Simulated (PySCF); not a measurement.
**BNH₆: electronic excitations at several levels of theory, part 1 of 2**

Aim: compute the electronic excitations of BNH₆ (`[BH3-][NH3+]`) at several levels, and see how far they spread and what each costs.

Programs: PySCF 2.14.0, with density-fitted response routines of our own. Each step states its level of theory. These are calculated values for one molecule in the gas phase, unless marked as measured. Atoms are numbered from 0 throughout.

**Experimental background.**

NIST CCCBDB Release 22 (SRD 101), experimental dipoles reports, for the gas: dipole moment 5.216 D.

How close the calculation comes is told below.

### 1 Starting geometry

8 atoms, charge 0, multiplicity 1; geometry from: GFN2-xTB.

Bonds of the start (Å): B0–N1 1.66, B0–H2 1.19, B0–H3 1.19, B0–H4 1.19, N1–H5 1.01, N1–H6 1.01, N1–H7 1.01.

### 2 Relaxing the molecule at PBE0-D3(BJ)/def2-SVP

What the job is given:

```
{"job": {"xc": "PBE0", "basis": "def2-SVP", "d3": "d3bj", "grid": 1, "kind": "geom"}, "charge": 0, "multiplicity": 1}
B     -0.821470     0.109550    -0.024710
N      0.823060    -0.104320     0.011840
H     -1.223920    -0.651940    -0.846190
H     -0.988430     1.249740    -0.323300
H     -1.201010    -0.145700     1.074560
H      1.017650    -1.064870     0.268460
H      1.216140     0.528480     0.698440
H      1.196100     0.097890    -0.908250
```

The log of the run:

```text
step   0  E = -83.04163869  max force = 0.019312
step   1  E = -83.04366906  max force = 0.008819
step   2  E = -83.04380723  max force = 0.003169
step   3  E = -83.04382989  max force = 0.000269
step   4  E = -83.04383099  max force = 0.000092
optimisation converged
```

It took 4 s on 1 thread, shared host.

Step by step:

| step | energy from step 0 (eV) | largest force component (eV/Å) |
| --- | --- | --- |
| 0 | 0.0000 | 0.9931 |
| 1 | -0.0552 | 0.4535 |
| 2 | -0.0590 | 0.1630 |
| 3 | -0.0596 | 0.0138 |
| 4 | -0.0597 | 0.0047 |

Close pairs (by a distance rule), those that changed most:

| bond | before (Å) | after (Å) | change (Å) |
| --- | --- | --- | --- |
| B0–H2 | 1.190 | 1.225 | +0.035 |
| B0–H3 | 1.190 | 1.225 | +0.034 |
| B0–H4 | 1.191 | 1.225 | +0.034 |
| B0–N1 | 1.659 | 1.635 | -0.024 |
| N1–H6 | 1.013 | 1.021 | +0.007 |
| N1–H5 | 1.013 | 1.021 | +0.007 |
| N1–H7 | 1.013 | 1.021 | +0.007 |

The next job starts from the end point, and lists it.

| at the end point | value |
| --- | --- |
| point group (found at 0.08 Å tolerance) | C3v |
| rotational constants (GHz, main isotopes) | 72.703, 17.927, 17.927 |
| dipole moment (D) | 5.74 |

### 3 Ultraviolet spectrum: wB97X-D/def2-SVPD

What the job is given:

```
{"job": {"kind": "uv", "xc": "wB97X-D", "basis": "def2-SVPD", "ip": true}, "charge": 0, "multiplicity": 1}
B     -0.824434     0.109917    -0.025579
N      0.796622    -0.100896     0.012546
H     -1.235173    -0.675271    -0.871065
H     -0.993362     1.283082    -0.334122
H     -1.213435    -0.152269     1.105788
H      1.038233    -1.059310     0.266504
H      1.233943     0.520028     0.694180
H      1.215726     0.093550    -0.897402
```

Level: TDDFT wB97X-D/def2-SVPD, vertical, gas phase, core orbitals frozen in the response.

The log of the run:

```text
coarse grid: 5872 points
cycle   1  E = -83.0969450250  dE = -7.559e-02  |g| = 2.708e-01  |ddm| = 2.767e+00
cycle   2  E = -83.1227724300  dE = -2.583e-02  |g| = 1.085e-01  |ddm| = 7.147e-01
cycle   3  E = -83.1262521828  dE = -3.480e-03  |g| = 1.937e-02  |ddm| = 2.118e-01
cycle   4  E = -83.1263761539  dE = -1.240e-04  |g| = 3.610e-03  |ddm| = 6.431e-02
cycle   5  E = -83.1263799659  dE = -3.812e-06  |g| = 2.156e-03  |ddm| = 1.060e-02
final grid: 54432 points
cycle   6  E = -83.1340564526  dE = -3.928e-05  |g| = 4.162e-03  |ddm| = 1.255e-01
cycle   7  E = -83.1340582153  dE = -1.763e-06  |g| = 3.300e-03  |ddm| = 1.956e-02
cycle   8  E = -83.1340604827  dE = -2.267e-06  |g| = 4.100e-04  |ddm| = 3.239e-03
cycle   9  E = -83.1340605268  dE = -4.407e-08  |g| = 1.330e-04  |ddm| = 2.095e-03
cycle  10  E = -83.1340605329  dE = -6.079e-09  |g| = 1.303e-05  |ddm| = 5.833e-04
cycle  11  E = -83.1340605330  dE = -1.522e-10  |g| = 1.720e-06  |ddm| = 1.136e-04
converged SCF energy = -83.1340605330

Static polarisability (au): isotropic 32.080, principal 31.688 31.692 32.861

Singlet excitations
state   eV       nm        f      main configurations
  1   6.8630    180.7   0.01973   H->L 0.50, H-1->L 0.47
  2   6.8638    180.6   0.01970   H-1->L 0.50, H->L 0.47
  3   8.5548    144.9   0.09777   H->L+1 0.94
  4   8.5552    144.9   0.09772   H-1->L+1 0.94
  5   8.8191    140.6   0.00000   H-1->L+3 0.35, H->L+2 0.35, H-1->L+2 0.10
  6   8.9194    139.0   0.00673   H-2->L 0.40, H->L+3 0.23, H-1->L+2 0.22
  7   8.9608    138.4   0.00121   H->L+3 0.35, H-1->L+2 0.34, H->L+2 0.13
  8   8.9619    138.3   0.00121   H-1->L+3 0.35, H->L+2 0.34, H-1->L+2 0.14
  9   9.2791    133.6   0.12549   H-2->L 0.56, H-1->L+2 0.15, H->L+3 0.15
 10   9.8539    125.8   0.00006   H-1->L+4 0.35, H->L+5 0.35

Triplet excitations (Tamm-Dancoff, eV): 6.8007 6.8022 8.3701 8.3708
Vertical ionisation energy (delta-SCF) = 10.4995 eV
```

Wall time 7.7 s (1 thread, shared host).

The orbitals next to the gap, with their largest atomic shares:

| orbital | eV | atoms |
| --- | --- | --- |
| HOMO−3 | -16.56 | N1 40 %, B0 22 %, H3 8 % |
| HOMO−2 | -12.04 | B0 34 %, N1 28 %, H2 11 % |
| HOMO−1 | -9.69 | B0 43 %, H4 27 %, H2 18 % |
| HOMO | -9.69 | B0 43 %, H3 28 %, H2 14 % |
| LUMO | 1.43 | B0 28 %, N1 19 %, H6 15 % |
| LUMO+1 | 3.05 | B0 52 %, N1 9 %, H2 7 % |
| LUMO+2 | 3.58 | H6 38 %, H7 20 %, N1 18 % |

With each of the 10 states as a Gaussian band of 0.4 eV half-width at 1/e, the curve within the window shown has maxima at 181 nm (ε 1,600), 144 nm (ε 8,300), 135 nm (ε 5,700) L/(mol cm). Beyond the last state computed it falls off for lack of states. The curve at chosen wavelengths:

(nm, ε (L/mol/cm)): (122, 44), (125, 424), (128, 1893), (131, 4286), (134, 5647), (137, 5715), (140, 6562), (143, 8065), (146, 7891), (149, 5576), (152, 2867), (155, 1106), (158, 334), (161, 100), (164, 96), (167, 234), (170, 516), (173, 913), (176, 1313), (179, 1562), (182, 1567), (185, 1346), (188, 1005), (191, 661), (194, 388), (197, 205)

Further results of this job:

| property | computed | measured |
| --- | --- | --- |
| dipole moment (D) | 5.46 | 5.22 |
| polarisability (Å³) | 4.75 | – |
| HOMO–LUMO gap (eV) | 11.11 | – |
| −ε(HOMO) (eV) | 9.69 | – |

Measured: gas; NIST CCCBDB Release 22 (SRD 101), experimental dipoles.

### 4 Excited states and response: LC-wPBE/def2-SVPD

Settings changed since step 3:

```diff
@@ -1,2 +1,2 @@
-{"job": {"kind": "uv", "xc": "wB97X-D", "basis": "def2-SVPD", "ip": true}, "charge": 0, "multiplicity": 1}
+{"job": {"kind": "uv", "xc": "LC-wPBE", "basis": "def2-SVPD", "ip": true}, "charge": 0, "multiplicity": 1}
 B     -0.824434     0.109917    -0.025579
```

Method: TDDFT LC-wPBE/def2-SVPD, vertical, gas phase, core orbitals frozen in the response.

The log of the run:

```text
coarse grid: 5872 points
cycle   1  E = -83.0715502201  dE = -5.002e-02  |g| = 2.788e-01  |ddm| = 2.757e+00
cycle   2  E = -83.0992757507  dE = -2.773e-02  |g| = 1.026e-01  |ddm| = 5.965e-01
cycle   3  E = -83.1018691061  dE = -2.593e-03  |g| = 3.586e-02  |ddm| = 1.757e-01
cycle   4  E = -83.1021513797  dE = -2.823e-04  |g| = 1.045e-02  |ddm| = 7.376e-02
cycle   5  E = -83.1021800102  dE = -2.863e-05  |g| = 2.554e-03  |ddm| = 2.484e-02
cycle   6  E = -83.1021820854  dE = -2.075e-06  |g| = 2.666e-04  |ddm| = 6.638e-03
final grid: 54432 points
cycle   7  E = -83.1106162218  dE = -1.871e-05  |g| = 3.979e-03  |ddm| = 3.753e-02
cycle   8  E = -83.1106176193  dE = -1.397e-06  |g| = 3.387e-03  |ddm| = 6.464e-03
cycle   9  E = -83.1106199520  dE = -2.333e-06  |g| = 1.866e-04  |ddm| = 2.866e-03
cycle  10  E = -83.1106199635  dE = -1.151e-08  |g| = 6.871e-05  |ddm| = 6.517e-04
cycle  11  E = -83.1106199653  dE = -1.798e-09  |g| = 1.030e-05  |ddm| = 1.709e-04
cycle  12  E = -83.1106199654  dE = -8.464e-11  |g| = 1.871e-06  |ddm| = 5.009e-05
converged SCF energy = -83.1106199654

Static polarisability (au): isotropic 31.064, principal 30.673 30.673 31.845

Singlet excitations
state   eV       nm        f      main configurations
  1   7.4348    166.8   0.02691   H->L 0.52, H-1->L 0.41
  2   7.4349    166.8   0.02691   H-1->L 0.52, H->L 0.41
  3   9.0278    137.3   0.09208   H->L+1 0.74, H-1->L+1 0.16
  4   9.0279    137.3   0.09208   H-1->L+1 0.74, H->L+1 0.16
  5   9.3206    133.0   0.00000   H-1->L+3 0.23, H->L+2 0.23, H->L+3 0.14
  6   9.4665    131.0   0.02770   H-2->L 0.58, H-1->L+2 0.11, H->L+3 0.11
  7   9.5751    129.5   0.00490   H-1->L+3 0.28, H->L+2 0.28, H-1->L+2 0.17
  8   9.5752    129.5   0.00489   H-1->L+2 0.28, H->L+3 0.28, H->L+2 0.17
  9   9.8909    125.4   0.11303   H-2->L 0.34, H->L+3 0.18, H-1->L+2 0.18
 10  10.3090    120.3   0.00033   H->L+5 0.47, H-1->L+4 0.47

Triplet excitations (Tamm-Dancoff, eV): 7.1986 7.1987 8.6064 8.6066
Vertical ionisation energy (delta-SCF) = 10.5904 eV
```

Run time: 13 s. Hardware: 1 thread, shared host.

Key values: HOMO -10.62 eV, LUMO 1.52 eV; lowest singlet 7.43 eV.

### 5 Excited states and response: PBE0/6-31G*

Settings changed since step 4:

```diff
@@ -1,2 +1,2 @@
-{"job": {"kind": "uv", "xc": "LC-wPBE", "basis": "def2-SVPD", "ip": true}, "charge": 0, "multiplicity": 1}
+{"job": {"kind": "uv", "xc": "PBE0", "basis": "6-31G*"}, "charge": 0, "multiplicity": 1}
 B     -0.824434     0.109917    -0.025579
```

Level: TDDFT PBE0/6-31G*, vertical, gas phase, core orbitals frozen in the response.

The log of the run:

```text
coarse grid: 5872 points
cycle   1  E = -83.0690267797  dE = -9.580e-02  |g| = 3.382e-01  |ddm| = 2.025e+00
cycle   2  E = -83.0905904160  dE = -2.156e-02  |g| = 2.428e-01  |ddm| = 6.658e-01
cycle   3  E = -83.1092991368  dE = -1.871e-02  |g| = 3.008e-02  |ddm| = 2.731e-01
cycle   4  E = -83.1094980737  dE = -1.989e-04  |g| = 1.572e-02  |ddm| = 3.651e-02
cycle   5  E = -83.1095503657  dE = -5.229e-05  |g| = 1.307e-03  |ddm| = 1.006e-02
cycle   6  E = -83.1095508258  dE = -4.601e-07  |g| = 9.877e-05  |ddm| = 1.382e-03
final grid: 54432 points
cycle   7  E = -83.0930879840  dE = -1.271e-05  |g| = 5.924e-03  |ddm| = 1.134e-02
cycle   8  E = -83.0930848765  dE =  3.108e-06  |g| = 7.252e-03  |ddm| = 1.008e-02
cycle   9  E = -83.0930965450  dE = -1.167e-05  |g| = 4.472e-04  |ddm| = 5.035e-03
cycle  10  E = -83.0930966046  dE = -5.963e-08  |g| = 5.982e-05  |ddm| = 4.419e-04
cycle  11  E = -83.0930966055  dE = -8.272e-10  |g| = 8.301e-06  |ddm| = 4.914e-05
converged SCF energy = -83.0930966055

Static polarisability (au): isotropic 23.541, principal 22.312 24.155 24.156

Singlet excitations
state   eV       nm        f      main configurations
  1   7.2446    171.1   0.00041   H->L 0.87, H-1->L 0.13
  2   7.2447    171.1   0.00041   H-1->L 0.87, H->L 0.13
  3   9.2442    134.1   0.00000   H->L+1 0.49, H-1->L+2 0.48
  4   9.2861    133.5   0.00199   H-1->L+2 0.49, H->L+1 0.48
  5   9.2861    133.5   0.00200   H-1->L+1 0.50, H->L+2 0.47
  6   9.2960    133.4   0.00160   H->L+2 0.40, H-1->L+1 0.37, H-2->L 0.20
  7   9.6689    128.2   0.16884   H-2->L 0.79, H->L+2 0.10, H-1->L+1 0.10
  8  11.1227    111.5   0.00148   H->L+3 0.79, H-2->L+2 0.09
  9  11.1230    111.5   0.00149   H-1->L+3 0.79, H-2->L+1 0.09
 10  11.4528    108.3   0.02130   H-2->L+1 0.86

Triplet excitations (Tamm-Dancoff, eV): 7.0897 7.0898 9.0203 9.1645
```

Wall time 1.5 s (1 thread, shared host).

Key values: HOMO -7.44 eV, LUMO 1.17 eV; lowest singlet 7.24 eV.

### 6 TDDFT and polarisability: PBE0/def2-SVP

Settings changed since step 5:

```diff
@@ -1,2 +1,2 @@
-{"job": {"kind": "uv", "xc": "PBE0", "basis": "6-31G*"}, "charge": 0, "multiplicity": 1}
+{"job": {"kind": "uv", "xc": "PBE0", "basis": "def2-SVP"}, "charge": 0, "multiplicity": 1}
 B     -0.824434     0.109917    -0.025579
```

Method: TDDFT PBE0/def2-SVP, vertical, gas phase, core orbitals frozen in the response.

The log of the run:

```text
coarse grid: 5872 points
cycle   1  E = -82.9955376558  dE = -1.005e-01  |g| = 3.187e-01  |ddm| = 2.305e+00
cycle   2  E = -83.0153298098  dE = -1.979e-02  |g| = 2.358e-01  |ddm| = 6.762e-01
cycle   3  E = -83.0342231374  dE = -1.889e-02  |g| = 2.656e-02  |ddm| = 2.911e-01
cycle   4  E = -83.0343972903  dE = -1.742e-04  |g| = 1.376e-02  |ddm| = 3.507e-02
cycle   5  E = -83.0344371879  dE = -3.990e-05  |g| = 1.884e-03  |ddm| = 1.023e-02
cycle   6  E = -83.0344380423  dE = -8.544e-07  |g| = 1.550e-04  |ddm| = 1.775e-03
final grid: 54432 points
cycle   7  E = -83.0410431907  dE = -1.880e-05  |g| = 5.616e-03  |ddm| = 1.591e-02
cycle   8  E = -83.0410400137  dE =  3.177e-06  |g| = 6.943e-03  |ddm| = 1.020e-02
cycle   9  E = -83.0410507367  dE = -1.072e-05  |g| = 3.937e-04  |ddm| = 5.429e-03
cycle  10  E = -83.0410507836  dE = -4.691e-08  |g| = 6.223e-05  |ddm| = 4.479e-04
cycle  11  E = -83.0410507847  dE = -1.106e-09  |g| = 6.871e-06  |ddm| = 6.313e-05
cycle  12  E = -83.0410507847  dE = -1.188e-11  |g| = 5.874e-07  |ddm| = 7.993e-06
converged SCF energy = -83.0410507847

Static polarisability (au): isotropic 25.445, principal 24.086 26.123 26.125

Singlet excitations
state   eV       nm        f      main configurations
  1   6.8475    181.1   0.00097   H->L 0.71, H-1->L 0.29
  2   6.8476    181.1   0.00097   H-1->L 0.71, H->L 0.29
  3   8.8423    140.2   0.00000   H->L+1 0.47, H-1->L+2 0.46
  4   8.8723    139.7   0.00205   H-1->L+2 0.50, H->L+1 0.49
  5   8.8724    139.7   0.00206   H-1->L+1 0.50, H->L+2 0.49
  6   8.8868    139.5   0.00069   H->L+2 0.41, H-1->L+1 0.40, H-2->L 0.12
  7   9.2092    134.6   0.14963   H-2->L 0.87
  8  10.5691    117.3   0.00414   H->L+3 0.89
  9  10.5697    117.3   0.00416   H-1->L+3 0.89
 10  10.9793    112.9   0.00000   H->L+4 0.33, H-1->L+5 0.33, H-1->L+4 0.17

Triplet excitations (Tamm-Dancoff, eV): 6.7048 6.7049 8.6729 8.7753
```

Run time: 2 s. Hardware: 1 thread, shared host.

In short: HOMO -7.58 eV, LUMO 0.56 eV; lowest singlet 6.85 eV.

### 7 TDDFT and polarisability: PBE0/def2-TZVP

Settings changed since step 6:

```diff
@@ -1,2 +1,2 @@
-{"job": {"kind": "uv", "xc": "PBE0", "basis": "def2-SVP"}, "charge": 0, "multiplicity": 1}
+{"job": {"kind": "uv", "xc": "PBE0", "basis": "def2-TZVP"}, "charge": 0, "multiplicity": 1}
 B     -0.824434     0.109917    -0.025579
```

Method: TDDFT PBE0/def2-TZVP, vertical, gas phase, core orbitals frozen in the response.

The log of the run:

```text
coarse grid: 5872 points
cycle   1  E = -83.0986057112  dE = -9.534e-02  |g| = 3.489e-01  |ddm| = 1.611e+00
cycle   2  E = -83.1151866706  dE = -1.658e-02  |g| = 2.881e-01  |ddm| = 6.467e-01
cycle   3  E = -83.1419163675  dE = -2.673e-02  |g| = 3.377e-02  |ddm| = 2.988e-01
cycle   4  E = -83.1421551646  dE = -2.388e-04  |g| = 1.885e-02  |ddm| = 3.087e-02
cycle   5  E = -83.1422274028  dE = -7.224e-05  |g| = 2.028e-03  |ddm| = 9.155e-03
cycle   6  E = -83.1422284249  dE = -1.022e-06  |g| = 1.969e-04  |ddm| = 1.486e-03
final grid: 54432 points
cycle   7  E = -83.1352120862  dE = -3.688e-05  |g| = 5.953e-03  |ddm| = 2.578e-02
cycle   8  E = -83.1352084938  dE =  3.592e-06  |g| = 7.362e-03  |ddm| = 8.145e-03
cycle   9  E = -83.1352200215  dE = -1.153e-05  |g| = 4.681e-04  |ddm| = 4.238e-03
cycle  10  E = -83.1352200728  dE = -5.133e-08  |g| = 1.330e-04  |ddm| = 3.972e-04
cycle  11  E = -83.1352200779  dE = -5.063e-09  |g| = 1.472e-05  |ddm| = 1.078e-04
cycle  12  E = -83.1352200779  dE = -5.019e-11  |g| = 1.588e-06  |ddm| = 1.240e-05
converged SCF energy = -83.1352200779

Static polarisability (au): isotropic 29.445, principal 29.362 29.362 29.610

Singlet excitations
state   eV       nm        f      main configurations
  1   6.4337    192.7   0.00329   H->L 0.84, H-1->L 0.16
  2   6.4337    192.7   0.00329   H-1->L 0.84, H->L 0.16
  3   8.2907    149.5   0.00000   H->L+1 0.44, H-1->L+2 0.44
  4   8.3450    148.6   0.00018   H-1->L+2 0.40, H->L+1 0.40, H->L+2 0.10
  5   8.3452    148.6   0.00018   H->L+2 0.40, H-1->L+1 0.40, H->L+1 0.10
  6   8.3881    147.8   0.00789   H-1->L+1 0.42, H->L+2 0.42
  7   8.7620    141.5   0.13329   H-2->L 0.95
  8   9.2187    134.5   0.12322   H->L+3 0.97
  9   9.2191    134.5   0.12318   H-1->L+3 0.97
 10   9.8700    125.6   0.02356   H->L+4 0.86, H-1->L+4 0.09

Triplet excitations (Tamm-Dancoff, eV): 6.2928 6.2928 8.2191 8.2478
```

Wall time 3.4 s (1 thread, shared host).

Key values: HOMO -7.74 eV, LUMO -0.04 eV; lowest singlet 6.43 eV.

### 8 TDDFT and polarisability: PBE0/aug-cc-pVDZ

Settings changed since step 7:

```diff
@@ -1,2 +1,2 @@
-{"job": {"kind": "uv", "xc": "PBE0", "basis": "def2-TZVP"}, "charge": 0, "multiplicity": 1}
+{"job": {"kind": "uv", "xc": "PBE0", "basis": "aug-cc-pVDZ"}, "charge": 0, "multiplicity": 1}
 B     -0.824434     0.109917    -0.025579
```

Method: TDDFT PBE0/aug-cc-pVDZ, vertical, gas phase, core orbitals frozen in the response.

The log of the run:

```text
coarse grid: 5872 points
cycle   1  E = -83.0657512238  dE = -8.030e-02  |g| = 3.346e-01  |ddm| = 6.466e+00
cycle   2  E = -83.0825490616  dE = -1.680e-02  |g| = 2.723e-01  |ddm| = 1.798e+00
cycle   3  E = -83.1076904433  dE = -2.514e-02  |g| = 3.136e-02  |ddm| = 7.806e-01
cycle   4  E = -83.1079144961  dE = -2.241e-04  |g| = 1.676e-02  |ddm| = 1.325e-01
cycle   5  E = -83.1079749329  dE = -6.044e-05  |g| = 1.859e-03  |ddm| = 3.161e-02
cycle   6  E = -83.1079758843  dE = -9.515e-07  |g| = 1.951e-04  |ddm| = 7.462e-03
final grid: 54432 points
cycle   7  E = -83.1119426273  dE = -2.086e-05  |g| = 5.920e-03  |ddm| = 1.047e-01
cycle   8  E = -83.1119388241  dE =  3.803e-06  |g| = 7.404e-03  |ddm| = 2.595e-02
cycle   9  E = -83.1119511115  dE = -1.229e-05  |g| = 4.241e-04  |ddm| = 1.271e-02
cycle  10  E = -83.1119511637  dE = -5.225e-08  |g| = 8.052e-05  |ddm| = 1.441e-03
cycle  11  E = -83.1119511656  dE = -1.889e-09  |g| = 1.054e-05  |ddm| = 2.610e-04
cycle  12  E = -83.1119511656  dE = -2.979e-11  |g| = 1.020e-06  |ddm| = 3.550e-05
converged SCF energy = -83.1119511656

Static polarisability (au): isotropic 32.624, principal 32.067 32.068 33.737

Singlet excitations
state   eV       nm        f      main configurations
  1   5.8541    211.8   0.00375   H->L 0.84, H-1->L 0.14
  2   5.8542    211.8   0.00375   H-1->L 0.84, H->L 0.14
  3   7.2502    171.0   0.00000   H->L+2 0.30, H-1->L+1 0.30, H->L+1 0.20
  4   7.2554    170.9   0.00195   H-1->L+1 0.39, H->L+2 0.38, H-1->L+2 0.11
  5   7.2557    170.9   0.00197   H-1->L+2 0.38, H->L+1 0.38, H->L+2 0.11
  6   7.3061    169.7   0.00802   H-1->L+2 0.30, H->L+1 0.30, H-1->L+1 0.20
  7   7.6125    162.9   0.07779   H-1->L+3 0.97
  8   7.6125    162.9   0.07779   H->L+3 0.97
  9   8.1404    152.3   0.09630   H-2->L 0.94
 10   8.2825    149.7   0.01180   H-1->L+4 0.96

Triplet excitations (Tamm-Dancoff, eV): 5.7570 5.7571 7.1636 7.1940
```

Wall time 3.4 s (1 thread, shared host).

In short: HOMO -7.74 eV, LUMO -0.81 eV; lowest singlet 5.85 eV.

### 9 Ultraviolet spectrum: PBE0/aug-cc-pVTZ

Settings changed since step 8:

```diff
@@ -1,2 +1,2 @@
-{"job": {"kind": "uv", "xc": "PBE0", "basis": "aug-cc-pVDZ"}, "charge": 0, "multiplicity": 1}
+{"job": {"kind": "uv", "xc": "PBE0", "basis": "aug-cc-pVTZ"}, "charge": 0, "multiplicity": 1}
 B     -0.824434     0.109917    -0.025579
```

Method: TDDFT PBE0/aug-cc-pVTZ, vertical, gas phase, core orbitals frozen in the response.

The log of the run:

```text
coarse grid: 5872 points
cycle   1  E = -83.0947728120  dE = -9.711e-02  |g| = 3.493e-01  |ddm| = 5.308e+00
cycle   2  E = -83.1107378613  dE = -1.597e-02  |g| = 2.929e-01  |ddm| = 1.609e+00
cycle   3  E = -83.1384026571  dE = -2.766e-02  |g| = 3.326e-02  |ddm| = 6.719e-01
cycle   4  E = -83.1386279141  dE = -2.253e-04  |g| = 1.889e-02  |ddm| = 8.020e-02
cycle   5  E = -83.1387000895  dE = -7.218e-05  |g| = 2.214e-03  |ddm| = 2.732e-02
cycle   6  E = -83.1387012377  dE = -1.148e-06  |g| = 2.210e-04  |ddm| = 5.469e-03
final grid: 54432 points
cycle   7  E = -83.1364695617  dE = -5.226e-05  |g| = 5.986e-03  |ddm| = 3.175e-01
cycle   8  E = -83.1364658259  dE =  3.736e-06  |g| = 7.446e-03  |ddm| = 2.223e-02
cycle   9  E = -83.1364774644  dE = -1.164e-05  |g| = 4.493e-04  |ddm| = 1.057e-02
cycle  10  E = -83.1364775097  dE = -4.535e-08  |g| = 1.465e-04  |ddm| = 1.179e-03
cycle  11  E = -83.1364775159  dE = -6.187e-09  |g| = 1.598e-05  |ddm| = 3.555e-04
cycle  12  E = -83.1364775160  dE = -5.701e-11  |g| = 1.599e-06  |ddm| = 3.457e-05
converged SCF energy = -83.1364775160

Static polarisability (au): isotropic 32.725, principal 32.141 32.141 33.892

Singlet excitations
state   eV       nm        f      main configurations
  1   5.8822    210.8   0.00402   H->L 0.93
  2   5.8823    210.8   0.00402   H-1->L 0.93
  3   7.2354    171.4   0.00409   H->L+2 0.47, H-1->L+1 0.45
  4   7.2356    171.4   0.00410   H->L+1 0.48, H-1->L+2 0.44
  5   7.2366    171.3   0.00001   H-1->L+1 0.33, H->L+2 0.33, H-1->L+2 0.18
  6   7.2818    170.3   0.00763   H-1->L+2 0.33, H->L+1 0.33, H-1->L+1 0.17
  7   7.5386    164.5   0.06946   H-1->L+3 0.54, H->L+3 0.43
  8   7.5387    164.5   0.06944   H->L+3 0.54, H-1->L+3 0.43
  9   8.1253    152.6   0.00581   H-1->L+4 0.92
 10   8.1254    152.6   0.00580   H->L+4 0.92

Triplet excitations (Tamm-Dancoff, eV): 5.7828 5.7828 7.1378 7.1712
```

Run time: 12 s. Hardware: 1 thread, shared host.

In short: HOMO -7.77 eV, LUMO -0.82 eV; lowest singlet 5.88 eV.

(Continued in part 2 of 2.)
